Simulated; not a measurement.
# AlN₂ (quartet): wB97M-V, B2PLYP over vertical spin and charge gaps, def2-QZVPP

How well do these functionals follow the top wave-function level for AlN₂ (quartet) over vertical spin and charge gaps?

The runs use an electronic-structure code, Gaussian basis; def2-QZVPP, all electrons in the functionals, frozen cores in the correlation of double hybrids and RPA.

The runs, in order: wB97M-V, B2PLYP, at charge 0, quartet; charge 0, doublet; charge 0, sextet; charge 1, triplet; charge 1, quintet.

**1. The system**

The geometry is a PBE0/def2-TZVP stationary point (not a proven minimum).

3 atoms, charge 0, spin multiplicity 4.

Atoms are counted from 1 here; the program's logs count them from 0.

Bond lengths: Al1–N2 1.785 Å, N2–N3 1.137 Å. Angles: Al1–N2–N3 180.0°.

No dispersion term is added; wB97M-V holds VV10 nonlocal correlation.

The geometry shown and the zero of energy belong to the point charge 0, quartet. The yardstick, UCCSD(T), and other wave-function levels (R restricted, U unrestricted, valence and pair active spaces) come from earlier runs.

**2. wB97M-V, charge 0, quartet**

Input file in.yaml:

```yaml
crystal:
  periodic: [false, false, false]
  atoms:
    - {symbol: Al, position_ang: [0.000000, 0.000000, 1.569200]}
    - {symbol: N, position_ang: [0.000000, 0.000000, -0.216000]}
    - {symbol: N, position_ang: [0.000000, 0.000000, -1.353200]}
basis:
  gaussian: {orbitals: "def2-QZVPP.json"}
magnetization: {spin_polarized: true, initial_magnetization: 3}
hamiltonian: {xc: {name: wB97M-V}}
output: {orbitals: {seedname: orbitals}}
```

Run with:

```
$ dft run in.yaml --threads 1 --pin off --events-out ev --progress --plain --max-ram 2393MiB
```

What it wrote:

```text
Functional definition: wB97M-V
  name "wB97M-V"
  cite "Mardirossian & Head-Gordon, J. Chem. Phys. 144, 214110 (2016) doi:10.1063/1.4952647"
  cite "Becke, J. Chem. Phys. 107, 8554 (1997) doi:10.1063/1.475007"
  cite "Vydrov & Van Voorhis, J. Chem. Phys. 133, 244103 (2010) doi:10.1063/1.3521275"
  # Of w^i u^j: cxij and so on, Table III.
  parameter omega = 0.3/bohr
  parameter cx = 0.15
  parameter cx01 = 1.007
  parameter cx10 = 0.259
  parameter css00 = 0.443
  parameter css04 = -1.437
  parameter css10 = -4.535
  parameter css20 = -3.390
  parameter css43 = 4.278
  parameter cos00 = 1.000
  parameter cos10 = 1.358
  parameter cos20 = 2.924
  parameter cos21 = -8.812
  parameter cos60 = -1.390
  parameter cos61 = 9.142
  parameter b = 6.0
  parameter c = 0.01
  gx(w, u) = 1 - cx + cx01*u + cx10*w
  gss(w, u) = css00 + css04*u^4 + css10*w + css20*w^2 + css43*w^4*u^3
  gos(w, u) = cos00 + cos10*w + (cos20 + cos21*u)*w^2 + (cos60 + cos61*u)*w^6
  exchange = spin_sum(e_x_unif_sr(omega)*gx(b97_w, b97_u_x)) + cx*exact_x_sr(omega) + exact_x_lr(omega)
  correlation = spin_sum(e_c_pw_mod_same_spin*gss(b97_w, b97_u_same))
      + integral(e_c_pw_mod_opposite_spin*gos(b97_w_opposite, b97_u_opposite)) + vv10(b, c)
700 factors; their error is unknown
168 factors; integrals over basis functions are off by at most 4.4e-5 eV
mean field evaluation 1: about -9562.3922 eV, gradient 4.1e1 eV
mean field evaluation 2: about -9504.3642 eV, gradient 1.0e2 eV
mean field evaluation 4: about -9572.7936 eV, gradient 1.2e1 eV
mean field evaluation 8: about -9573.7032 eV, gradient 1.4e-1 eV
mean field evaluation 16: about -9573.7077 eV, gradient 1.5e-3 eV
mean field -9573.70765645 eV, -351.8272670824 hartree, gradient 5.7e-5 eV, S^2 3.768650; 1 other end points of the search recorded, 0 dependent functions left out
reference -9573.70769929 eV, -351.8272686566 hartree; 15, 12 occupied and 169, 172 virtual orbitals, 700 factors
Total energy: -9573.70769929 eV, -351.8272686566 hartree
```

Run time: 15 s. Hardware: 1 thread of Intel Xeon 6975P-C, shared host; peak memory 0.48 GiB.

From the report: ⟨S²⟩ of the determinant 3.769 (pure quartet: 3.75).

**3. wB97M-V, charge 0, doublet**

Changes to in.yaml since step 2:

```diff
@@ -8,3 +8,3 @@
   gaussian: {orbitals: "def2-QZVPP.json"}
-magnetization: {spin_polarized: true, initial_magnetization: 3}
+magnetization: {spin_polarized: true, initial_magnetization: 1}
 hamiltonian: {xc: {name: wB97M-V}}
```

Same command.

What it wrote:

```text
Functional definition: wB97M-V
  name "wB97M-V"
  cite "Mardirossian & Head-Gordon, J. Chem. Phys. 144, 214110 (2016) doi:10.1063/1.4952647"
  cite "Becke, J. Chem. Phys. 107, 8554 (1997) doi:10.1063/1.475007"
  cite "Vydrov & Van Voorhis, J. Chem. Phys. 133, 244103 (2010) doi:10.1063/1.3521275"
  # Of w^i u^j: cxij and so on, Table III.
  parameter omega = 0.3/bohr
  parameter cx = 0.15
  parameter cx01 = 1.007
  parameter cx10 = 0.259
  parameter css00 = 0.443
  parameter css04 = -1.437
  parameter css10 = -4.535
  parameter css20 = -3.390
  parameter css43 = 4.278
  parameter cos00 = 1.000
  parameter cos10 = 1.358
  parameter cos20 = 2.924
  parameter cos21 = -8.812
  parameter cos60 = -1.390
  parameter cos61 = 9.142
  parameter b = 6.0
  parameter c = 0.01
  gx(w, u) = 1 - cx + cx01*u + cx10*w
  gss(w, u) = css00 + css04*u^4 + css10*w + css20*w^2 + css43*w^4*u^3
  gos(w, u) = cos00 + cos10*w + (cos20 + cos21*u)*w^2 + (cos60 + cos61*u)*w^6
  exchange = spin_sum(e_x_unif_sr(omega)*gx(b97_w, b97_u_x)) + cx*exact_x_sr(omega) + exact_x_lr(omega)
  correlation = spin_sum(e_c_pw_mod_same_spin*gss(b97_w, b97_u_same))
      + integral(e_c_pw_mod_opposite_spin*gos(b97_w_opposite, b97_u_opposite)) + vv10(b, c)
700 factors; their error is unknown
168 factors; integrals over basis functions are off by at most 4.4e-5 eV
mean field evaluation 1: about -9573.4623 eV, gradient 2.3e1 eV
mean field evaluation 2: about -9574.3528 eV, gradient 2.0e1 eV
mean field evaluation 4: about -9575.9668 eV, gradient 2.0e0 eV
mean field evaluation 8: about -9575.9908 eV, gradient 8.3e-2 eV
mean field evaluation 16: about -9575.9946 eV, gradient 5.4e-4 eV
mean field -9575.99463277 eV, -351.9113119121 hartree, gradient 7.6e-5 eV, S^2 0.755279; 0 other end points of the search recorded, 0 dependent functions left out
reference -9575.99467494 eV, -351.9113134617 hartree; 14, 13 occupied and 170, 171 virtual orbitals, 700 factors
Total energy: -9575.99467494 eV, -351.9113134617 hartree
```

It took 11 s on 1 thread of Intel Xeon 6975P-C, shared host; peak memory 0.48 GiB.

From the report: ⟨S²⟩ of the determinant 0.755 (pure doublet: 0.75).

From charge 0, quartet: -220.7 kJ/mol.

**4. wB97M-V, charge 0, sextet**

Changes to in.yaml since step 3:

```diff
@@ -8,3 +8,3 @@
   gaussian: {orbitals: "def2-QZVPP.json"}
-magnetization: {spin_polarized: true, initial_magnetization: 1}
+magnetization: {spin_polarized: true, initial_magnetization: 5}
 hamiltonian: {xc: {name: wB97M-V}}
```

Launched as before.

What it wrote:

```text
Functional definition: wB97M-V
  name "wB97M-V"
  cite "Mardirossian & Head-Gordon, J. Chem. Phys. 144, 214110 (2016) doi:10.1063/1.4952647"
  cite "Becke, J. Chem. Phys. 107, 8554 (1997) doi:10.1063/1.475007"
  cite "Vydrov & Van Voorhis, J. Chem. Phys. 133, 244103 (2010) doi:10.1063/1.3521275"
  # Of w^i u^j: cxij and so on, Table III.
  parameter omega = 0.3/bohr
  parameter cx = 0.15
  parameter cx01 = 1.007
  parameter cx10 = 0.259
  parameter css00 = 0.443
  parameter css04 = -1.437
  parameter css10 = -4.535
  parameter css20 = -3.390
  parameter css43 = 4.278
  parameter cos00 = 1.000
  parameter cos10 = 1.358
  parameter cos20 = 2.924
  parameter cos21 = -8.812
  parameter cos60 = -1.390
  parameter cos61 = 9.142
  parameter b = 6.0
  parameter c = 0.01
  gx(w, u) = 1 - cx + cx01*u + cx10*w
  gss(w, u) = css00 + css04*u^4 + css10*w + css20*w^2 + css43*w^4*u^3
  gos(w, u) = cos00 + cos10*w + (cos20 + cos21*u)*w^2 + (cos60 + cos61*u)*w^6
  exchange = spin_sum(e_x_unif_sr(omega)*gx(b97_w, b97_u_x)) + cx*exact_x_sr(omega) + exact_x_lr(omega)
  correlation = spin_sum(e_c_pw_mod_same_spin*gss(b97_w, b97_u_same))
      + integral(e_c_pw_mod_opposite_spin*gos(b97_w_opposite, b97_u_opposite)) + vv10(b, c)
700 factors; their error is unknown
168 factors; integrals over basis functions are off by at most 4.4e-5 eV
mean field evaluation 1: about -9561.9315 eV, gradient 2.9e1 eV
mean field evaluation 2: about -9561.7297 eV, gradient 3.2e1 eV
mean field evaluation 4: about -9565.6789 eV, gradient 2.1e0 eV
mean field evaluation 8: about -9565.7182 eV, gradient 7.3e-2 eV
mean field evaluation 16: about -9565.7230 eV, gradient 3.1e-4 eV
mean field evaluation 32: about -9566.0286 eV, gradient 5.6e-2 eV
mean field evaluation 64: about -9565.7543 eV, gradient 1.9e-1 eV
mean field -9566.02785544 eV, -351.5450396010 hartree, gradient 1.3e-6 eV, S^2 8.758770; 5 other end points of the search recorded, 0 dependent functions left out
reference -9566.02789607 eV, -351.5450410940 hartree; 16, 11 occupied and 168, 173 virtual orbitals, 700 factors
Total energy: -9566.02789607 eV, -351.5450410940 hartree
```

Run time: 52 s. Hardware: 1 thread of Intel Xeon 6975P-C, shared host; peak memory 0.64 GiB.

From the report: ⟨S²⟩ of the determinant 8.759 (pure sextet: 8.75).

From charge 0, quartet: +741.0 kJ/mol.

**5. wB97M-V, charge 1, triplet**

Changes to in.yaml since step 4:

```diff
@@ -8,3 +8,4 @@
   gaussian: {orbitals: "def2-QZVPP.json"}
-magnetization: {spin_polarized: true, initial_magnetization: 5}
+total_charge: 1
+magnetization: {spin_polarized: true, initial_magnetization: 2}
 hamiltonian: {xc: {name: wB97M-V}}
```

Launched as before.

What it wrote:

```text
Functional definition: wB97M-V
  name "wB97M-V"
  cite "Mardirossian & Head-Gordon, J. Chem. Phys. 144, 214110 (2016) doi:10.1063/1.4952647"
  cite "Becke, J. Chem. Phys. 107, 8554 (1997) doi:10.1063/1.475007"
  cite "Vydrov & Van Voorhis, J. Chem. Phys. 133, 244103 (2010) doi:10.1063/1.3521275"
  # Of w^i u^j: cxij and so on, Table III.
  parameter omega = 0.3/bohr
  parameter cx = 0.15
  parameter cx01 = 1.007
  parameter cx10 = 0.259
  parameter css00 = 0.443
  parameter css04 = -1.437
  parameter css10 = -4.535
  parameter css20 = -3.390
  parameter css43 = 4.278
  parameter cos00 = 1.000
  parameter cos10 = 1.358
  parameter cos20 = 2.924
  parameter cos21 = -8.812
  parameter cos60 = -1.390
  parameter cos61 = 9.142
  parameter b = 6.0
  parameter c = 0.01
  gx(w, u) = 1 - cx + cx01*u + cx10*w
  gss(w, u) = css00 + css04*u^4 + css10*w + css20*w^2 + css43*w^4*u^3
  gos(w, u) = cos00 + cos10*w + (cos20 + cos21*u)*w^2 + (cos60 + cos61*u)*w^6
  exchange = spin_sum(e_x_unif_sr(omega)*gx(b97_w, b97_u_x)) + cx*exact_x_sr(omega) + exact_x_lr(omega)
  correlation = spin_sum(e_c_pw_mod_same_spin*gss(b97_w, b97_u_same))
      + integral(e_c_pw_mod_opposite_spin*gos(b97_w_opposite, b97_u_opposite)) + vv10(b, c)
700 factors; their error is unknown
168 factors; integrals over basis functions are off by at most 4.4e-5 eV
mean field evaluation 1: about -9536.9925 eV, gradient 6.6e1 eV
mean field evaluation 2: about -9311.3933 eV, gradient 1.6e2 eV
mean field evaluation 4: about -9554.6171 eV, gradient 4.8e1 eV
mean field evaluation 8: about -9566.8267 eV, gradient 6.1e-1 eV
mean field evaluation 16: about -9566.8342 eV, gradient 6.1e-3 eV
mean field evaluation 32: about -9562.5528 eV, gradient 1.4e-1 eV
mean field -9566.83423945 eV, -351.5746736666 hartree, gradient 4.5e-5 eV, S^2 2.008228; 2 other end points of the search recorded, 0 dependent functions left out
reference -9566.83428382 eV, -351.5746752972 hartree; 14, 12 occupied and 170, 172 virtual orbitals, 700 factors
Total energy: -9566.83428382 eV, -351.5746752972 hartree
```

Wall time 18 s (1 thread of Intel Xeon 6975P-C, shared host); peak memory 0.54 GiB.

From the report: ⟨S²⟩ of the determinant 2.008 (pure triplet: 2.00).

From charge 0, quartet: +663.2 kJ/mol.

**6. wB97M-V, charge 1, quintet**

Changes to in.yaml since step 5:

```diff
@@ -9,3 +9,3 @@
 total_charge: 1
-magnetization: {spin_polarized: true, initial_magnetization: 2}
+magnetization: {spin_polarized: true, initial_magnetization: 4}
 hamiltonian: {xc: {name: wB97M-V}}
```

Launched as before.

What it wrote:

```text
Functional definition: wB97M-V
  name "wB97M-V"
  cite "Mardirossian & Head-Gordon, J. Chem. Phys. 144, 214110 (2016) doi:10.1063/1.4952647"
  cite "Becke, J. Chem. Phys. 107, 8554 (1997) doi:10.1063/1.475007"
  cite "Vydrov & Van Voorhis, J. Chem. Phys. 133, 244103 (2010) doi:10.1063/1.3521275"
  # Of w^i u^j: cxij and so on, Table III.
  parameter omega = 0.3/bohr
  parameter cx = 0.15
  parameter cx01 = 1.007
  parameter cx10 = 0.259
  parameter css00 = 0.443
  parameter css04 = -1.437
  parameter css10 = -4.535
  parameter css20 = -3.390
  parameter css43 = 4.278
  parameter cos00 = 1.000
  parameter cos10 = 1.358
  parameter cos20 = 2.924
  parameter cos21 = -8.812
  parameter cos60 = -1.390
  parameter cos61 = 9.142
  parameter b = 6.0
  parameter c = 0.01
  gx(w, u) = 1 - cx + cx01*u + cx10*w
  gss(w, u) = css00 + css04*u^4 + css10*w + css20*w^2 + css43*w^4*u^3
  gos(w, u) = cos00 + cos10*w + (cos20 + cos21*u)*w^2 + (cos60 + cos61*u)*w^6
  exchange = spin_sum(e_x_unif_sr(omega)*gx(b97_w, b97_u_x)) + cx*exact_x_sr(omega) + exact_x_lr(omega)
  correlation = spin_sum(e_c_pw_mod_same_spin*gss(b97_w, b97_u_same))
      + integral(e_c_pw_mod_opposite_spin*gos(b97_w_opposite, b97_u_opposite)) + vv10(b, c)
700 factors; their error is unknown
168 factors; integrals over basis functions are off by at most 4.4e-5 eV
mean field evaluation 1: about -9548.2015 eV, gradient 5.3e1 eV
mean field evaluation 2: about -9534.0349 eV, gradient 7.2e1 eV
mean field evaluation 4: about -9560.6259 eV, gradient 1.7e0 eV
mean field evaluation 8: about -9560.6599 eV, gradient 1.9e-1 eV
mean field evaluation 16: about -9560.6649 eV, gradient 1.6e-4 eV
mean field -9560.66485669 eV, -351.3479530321 hartree, gradient 6.8e-6 eV, S^2 6.018771; 1 other end points of the search recorded, 0 dependent functions left out
reference -9560.66489967 eV, -351.3479546114 hartree; 15, 11 occupied and 169, 173 virtual orbitals, 700 factors
Total energy: -9560.66489967 eV, -351.3479546114 hartree
```

Run time: 24 s. Hardware: 1 thread of Intel Xeon 6975P-C, shared host; peak memory 0.6 GiB.

From the report: ⟨S²⟩ of the determinant 6.019 (pure quintet: 6.00).

From charge 0, quartet: +1258.4 kJ/mol.

(Continued in part 2 of 2.)
